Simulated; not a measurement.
# BSiH (singlet): one geometry, many settings at distance Si1–B2 = 2.260 Å

Aim: run BSiH (singlet) at one geometry under a spread of methods and options, and see what each costs and gives.

The runs use an electronic-structure code, Gaussian basis; the settings change from run to run.

24 further runs of the same task are left out: 3 for a known fault of the program, 15 that didn't finish, 6 set aside as unsound or not needed.

## Step 1: What is computed

The geometry derives from a PBE0/def2-TZVP stationary point (not a proven minimum). One bond is set to the value named and the two fragments are kept rigid.

3 atoms, charge 0, spin multiplicity 1.

Atoms are counted from 1 here; the program's logs count them from 0.

Bond lengths: Si1–H3 1.516 Å.

## Step 2: CASSCF(8,6)/def2-SVP

Input file in.yaml:

```yaml
crystal:
  periodic: [false, false, false]
  atoms:
    - {symbol: Si, position_ang: [0.000000, 0.000000, 0.248045]}
    - {symbol: B, position_ang: [0.000000, 0.000000, -2.011955]}
    - {symbol: H, position_ang: [0.000000, 0.000000, 1.763910]}
basis:
  gaussian: {orbitals: def2-SVP}
correlation: {active_space: {window: {electrons: 8, orbitals: 6}, states: [{multiplicity: 1, weights: [0.5, 0.5, 1]}], root: 1}}
```

Run with:

```bash
> dft run in.yaml --threads 1 --pin off --events-out ev --progress --plain --max-ram 2393MiB
```

What it wrote:

```text
Functional definition: HF
  name "HF"
  cite "Fock, Z. Phys. 61, 126 (1930) doi:10.1007/BF01340294"
  parent pbe
  exchange = exact_x
  correlation = 0
585 factors; integrals over basis functions are off by at most 2.1e-7 eV
mean field evaluation 1: about -8538.7737 eV, gradient 7.5e0 eV
mean field evaluation 2: about -8538.7738 eV, gradient 7.5e0 eV
mean field evaluation 4: about -8539.2104 eV, gradient 1.5e0 eV
mean field evaluation 8: about -8539.2394 eV, gradient 5.8e-3 eV
mean field evaluation 16: about -8539.2394 eV, gradient 7.1e-4 eV
mean field evaluation 32: about -8536.4104 eV, gradient 5.7e0 eV
mean field -8539.23944615 eV, -313.8112615414 hartree, gradient 9.6e-6 eV, S^2 0.000000; 5 other end points of the search recorded, 0 dependent functions left out
reference -8539.23944615 eV, -313.8112615414 hartree; 10, 10 occupied and 27, 27 virtual orbitals, 585 factors
state -8540.20271278 eV, -313.8466609375 hartree
state -8540.09116876 eV, -313.8425617703 hartree
state -8539.88521730 eV, -313.8349931937 hartree
Total energy: -8540.09116876 eV, -313.8425617703 hartree
```

Wall time 0.97 s (1 thread of Arm Neoverse V1, shared host).

From the report: 225 determinants; active occupations (of the averaged states) 2.00, 1.98, 1.92, 1.04, 0.98, 0.09.

## Step 3: BCCD(T) on UHF/6-31G

Input file in.yaml:

```yaml
crystal:
  periodic: [false, false, false]
  atoms:
    - {symbol: Si, position_ang: [0.000000, 0.000000, 0.248045]}
    - {symbol: B, position_ang: [0.000000, 0.000000, -2.011955]}
    - {symbol: H, position_ang: [0.000000, 0.000000, 1.763910]}
basis:
  gaussian: {orbitals: 6-31G}
magnetization: {spin_polarized: true, initial_magnetization: 0}
correlation: {method: bccd_t, electrons: outside_noble_gas}
```

The command is unchanged.

What it wrote:

```text
Functional definition: HF
  name "HF"
  cite "Fock, Z. Phys. 61, 126 (1930) doi:10.1007/BF01340294"
  parent pbe
  exchange = exact_x
  correlation = 0
298 factors; integrals over basis functions are off by at most 2.0e-4 eV
mean field evaluation 1: about -8540.8200 eV, gradient 6.0e0 eV
mean field evaluation 2: about -8540.8437 eV, gradient 6.0e0 eV
mean field evaluation 4: about -8541.4198 eV, gradient 8.7e-1 eV
mean field evaluation 8: about -8541.4458 eV, gradient 6.0e-2 eV
mean field evaluation 16: about -8541.5184 eV, gradient 4.3e-1 eV
mean field evaluation 32: about -8542.2466 eV, gradient 5.2e-2 eV
mean field evaluation 64: about -8542.2462 eV, gradient 3.0e-2 eV
mean field evaluation 96: about -8541.6638 eV, gradient 3.8e-1 eV
mean field evaluation 128: about -8542.2411 eV, gradient 8.7e-2 eV
mean field evaluation 160: about -8538.0130 eV, gradient 9.7e0 eV
mean field evaluation 192: about -8540.4879 eV, gradient 4.8e0 eV
mean field evaluation 224: about -8542.2278 eV, gradient 4.2e-1 eV
mean field evaluation 256: about -8542.2436 eV, gradient 2.7e-1 eV
mean field evaluation 288: about -8541.9816 eV, gradient 1.7e0 eV
mean field evaluation 320: about -8542.2114 eV, gradient 9.0e-1 eV
mean field evaluation 352: about -8540.8420 eV, gradient 6.0e0 eV
mean field evaluation 384: about -8538.9701 eV, gradient 6.8e0 eV
mean field evaluation 416: about -8539.2915 eV, gradient 2.3e-2 eV
mean field evaluation 448: about -8542.2473 eV, gradient 1.4e-3 eV
mean field evaluation 480: about -8541.5634 eV, gradient 3.8e-1 eV
mean field evaluation 512: about -8541.4559 eV, gradient 4.5e-3 eV
mean field evaluation 544: about -8541.4550 eV, gradient 4.6e-2 eV
mean field evaluation 576: about -8540.2124 eV, gradient 5.7e-1 eV
mean field evaluation 608: about -8540.2347 eV, gradient 4.0e-1 eV
mean field evaluation 640: about -8541.6600 eV, gradient 7.2e-3 eV
mean field evaluation 672: about -8540.7585 eV, gradient 2.6e0 eV
mean field evaluation 704: about -8539.6910 eV, gradient 4.3e-1 eV
mean field evaluation 736: about -8539.6225 eV, gradient 3.1e-1 eV
mean field evaluation 768: about -8539.6840 eV, gradient 2.2e-2 eV
mean field evaluation 800: about -8539.5010 eV, gradient 1.6e0 eV
mean field evaluation 832: about -8538.6954 eV, gradient 1.8e-2 eV
mean field evaluation 864: about -8541.6175 eV, gradient 5.9e0 eV
mean field evaluation 896: about -8541.4458 eV, gradient 5.9e-2 eV
mean field evaluation 928: about -8540.1844 eV, gradient 1.6e0 eV
mean field evaluation 960: about -8538.6401 eV, gradient 9.7e0 eV
mean field evaluation 992: about -8541.4936 eV, gradient 1.4e0 eV
mean field evaluation 1024: about -8539.6269 eV, gradient 8.1e-2 eV
mean field evaluation 1056: about -8541.7854 eV, gradient 4.2e-2 eV
mean field evaluation 1088: about -8538.8862 eV, gradient 5.9e0 eV
mean field evaluation 1120: about -8541.4459 eV, gradient 3.8e-2 eV
mean field evaluation 1152: about -8539.2786 eV, gradient 3.2e-1 eV
mean field evaluation 1184: about -8540.2117 eV, gradient 5.5e-4 eV
mean field evaluation 1216: about -8538.6953 eV, gradient 3.3e-2 eV
mean field evaluation 1248: about -8539.6829 eV, gradient 1.2e-1 eV
mean field evaluation 1280: about -8539.6271 eV, gradient 5.2e-2 eV
mean field evaluation 1312: about -8541.7843 eV, gradient 1.1e-1 eV
mean field evaluation 1344: about -8538.1747 eV, gradient 6.6e0 eV
mean field evaluation 1376: about -8542.2130 eV, gradient 3.6e-1 eV
mean field evaluation 1408: about -8541.7677 eV, gradient 5.2e-1 eV
mean field evaluation 1440: about -8541.5571 eV, gradient 4.6e-1 eV
mean field evaluation 1472: about -8542.2357 eV, gradient 3.8e-2 eV
mean field evaluation 1504: about -8538.7717 eV, gradient 8.9e0 eV
mean field evaluation 1536: about -8539.6836 eV, gradient 1.2e-2 eV
mean field evaluation 1568: about -8540.0224 eV, gradient 2.3e-1 eV
mean field evaluation 1600: about -8540.2117 eV, gradient 6.1e-3 eV
mean field evaluation 1632: about -8538.6955 eV, gradient 1.3e-2 eV
mean field evaluation 1664: about -8539.6272 eV, gradient 4.6e-3 eV
mean field evaluation 1696: about -8539.6041 eV, gradient 2.7e0 eV
mean field evaluation 1728: about -8540.0609 eV, gradient 4.1e-1 eV
mean field evaluation 1760: about -8538.6915 eV, gradient 1.6e-1 eV
mean field evaluation 1792: about -8539.6272 eV, gradient 5.3e-3 eV
mean field evaluation 1824: about -8542.2143 eV, gradient 5.5e-1 eV
mean field evaluation 1856: about -8540.8746 eV, gradient 5.5e0 eV
mean field evaluation 1888: about -8541.4702 eV, gradient 2.4e-1 eV
mean field evaluation 1920: about -8538.1367 eV, gradient 9.9e0 eV
mean field evaluation 1952: about -8539.6083 eV, gradient 4.0e-1 eV
mean field evaluation 1984: about -8539.6836 eV, gradient 2.2e-2 eV
mean field evaluation 2016: about -8541.7855 eV, gradient 1.8e-2 eV
mean field evaluation 2048: about -8539.6836 eV, gradient 1.7e-3 eV
mean field evaluation 2080: about -8539.6193 eV, gradient 1.9e-1 eV
mean field evaluation 2112: about -8538.6933 eV, gradient 1.6e-1 eV
mean field evaluation 2144: about -8539.6836 eV, gradient 1.7e-4 eV
mean field -8542.24733240 eV, -313.9217993226 hartree, gradient 5.1e-8 eV, S^2 1.125329; 35 other end points of the search recorded, 0 dependent functions left out
determinant -8542.24733240 eV, -313.9217993226 hartree, with singles and doubles -8545.50478260 eV, -314.0415084092 hartree
determinant -8541.78551935 eV, -313.9048280058 hartree, with singles and doubles -8544.17142502 eV, -313.9925084221 hartree
determinant -8541.65996487 eV, -313.9002139641 hartree, with singles and doubles -8544.36735020 eV, -313.9997085396 hartree
determinant -8541.60036376 eV, -313.8980236634 hartree, with singles and doubles -8544.90844860 eV, -314.0195935390 hartree
determinant -8541.57242565 eV, -313.8969969571 hartree, with singles and doubles -8544.81550267 eV, -314.0161778392 hartree
determinant -8541.45586097 eV, -313.8927132840 hartree, with singles and doubles -8544.90259705 eV, -314.0193784984 hartree
determinant -8541.44595171 eV, -313.8923491252 hartree, with singles and doubles -8544.90028212 eV, -314.0192934266 hartree
determinant -8540.49256381 eV, -313.8573127661 hartree, with singles and doubles -8543.93977526 eV, -313.9839954505 hartree
determinant -8540.21174808 eV, -313.8469929785 hartree, with singles and doubles -8544.14046084 eV, -313.9913705094 hartree
determinant -8539.68447227 eV, -313.8276159498 hartree, with singles and doubles -8542.49572543 eV, -313.9309275981 hartree
determinant -8539.68357017 eV, -313.8275827985 hartree, with singles and doubles -8542.54153316 eV, -313.9326110012 hartree
determinant -8539.62722614 eV, -313.8255121936 hartree, with singles and doubles -8542.76164831 eV, -313.9407000835 hartree
determinant -8539.29154776 eV, -313.8131762405 hartree, with singles and doubles -8542.78303499 eV, -313.9414860295 hartree
determinant -8539.28588957 eV, -313.8129683057 hartree, with singles and doubles -8542.81967264 eV, -313.9428324382 hartree
determinant -8539.01097073 eV, -313.8028652249 hartree, with singles and doubles -8541.49168132 eV, -313.8940296576 hartree
determinant -8538.81483629 eV, -313.7956574171 hartree, with singles and doubles -8542.45664907 eV, -313.9294915684 hartree
6 core orbitals not correlated: weight in the atoms' cores, before any rotation towards them, 1.000 or more for the frozen orbitals, at most 0.000 for the correlated occupied ones
reference -8542.24733240 eV, -313.9217993226 hartree; 4, 4 occupied and 14, 14 virtual orbitals, 298 factors
second order -2.08689661 eV of doubles, -0.00000000 eV of singles
cycle   1  -3.26242060 eV  change   -5.0e-3 eV  update   3.3e-2
cycle   2  -3.25282901 eV  change    9.6e-3 eV  update   1.5e-2
cycle   3  -3.24109129 eV  change    1.2e-2 eV  update   1.2e-2
cycle   4  -3.24731330 eV  change   -6.2e-3 eV  update   9.0e-3
cycle   5  -3.26347550 eV  change   -1.6e-2 eV  update   6.2e-3
cycle   6  -3.27302647 eV  change   -9.6e-3 eV  update   3.7e-3
cycle   7  -3.27762094 eV  change   -4.6e-3 eV  update   2.4e-3
cycle   8  -3.28032500 eV  change   -2.7e-3 eV  update   1.6e-3
cycle   9  -3.28204996 eV  change   -1.7e-3 eV  update   1.0e-3
cycle  10  -3.28308733 eV  change   -1.0e-3 eV  update   6.5e-4
cycle  11  -3.28397308 eV  change   -8.9e-4 eV  update   4.1e-4
cycle  12  -3.28427507 eV  change   -3.0e-4 eV  update   2.5e-4
cycle  13  -3.28442355 eV  change   -1.5e-4 eV  update   1.5e-4
cycle  14  -3.28450251 eV  change   -7.9e-5 eV  update   1.1e-4
cycle  15  -3.28458409 eV  change   -8.2e-5 eV  update   7.3e-5
cycle  16  -3.28463108 eV  change   -4.7e-5 eV  update   5.0e-5
cycle  17  -3.28465287 eV  change   -2.2e-5 eV  update   3.1e-5
cycle  18  -3.28464464 eV  change    8.2e-6 eV  update   2.1e-5
cycle  19  -3.28464335 eV  change    1.3e-6 eV  update   1.5e-5
cycle  20  -3.28463637 eV  change    7.0e-6 eV  update   9.7e-6
cycle  21  -3.28463143 eV  change    4.9e-6 eV  update   6.5e-6
cycle  22  -3.28462197 eV  change    9.5e-6 eV  update   5.0e-6
cycle  23  -3.28461403 eV  change    7.9e-6 eV  update   3.4e-6
cycle  24  -3.28460835 eV  change    5.7e-6 eV  update   2.2e-6
perturbative correction -0.27422806 eV, -0.0100776952 hartree
WARN: the results are in doubt because among natural orbitals full CI differs from the method by +0.611 eV
Total energy: -8545.80616881 eV, -314.0525841482 hartree
In doubt: among natural orbitals full CI differs from the method by +0.611 eV
```

Run time: 3.8 s. Hardware: 1 thread of Arm Neoverse V1, shared host.

From the report: ⟨S²⟩ of the determinant 1.125 (pure singlet: 0.00); correlation -3.5588 eV; largest double amplitude 0.36. The determinant is far from a pure spin state, so its energy mixes those of several spin states (harmless only where they are near-degenerate, as at dissociation). The program marks this result as in doubt; its last lines say why.

(Part 1 of 2 ends here.)
